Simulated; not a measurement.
A calculation on rock-salt ScN returned lattice constant a 4.428 Å, bulk modulus 228 GPa.

For reference: lattice constant a 4.501 Å (measured, room temperature, no zero-point or thermal correction, our sources range from 4.500 to 4.520; as tabulated in Ekuma et al. (2012), arXiv:1206.4277).

Problem. Which level of theory produced these numbers?
A. Hartree–Fock
B. HSE06
C. PBE
D. LDA

Solution. D, LDA

The others give: PBE 4.511 Å, 198 GPa; Hartree–Fock 4.562 Å, 218 GPa; HSE06 4.489 Å, 217 GPa.

Unless a cell is named, each level is at its own relaxed cell (Hartree–Fock 11.87, HSE06 11.30, LDA 10.85, PBE 11.48 Å³/atom).

The program's density-functional and Hartree–Fock values are scalar-relativistic unless marked +SOC, with PAW data made under PBE.
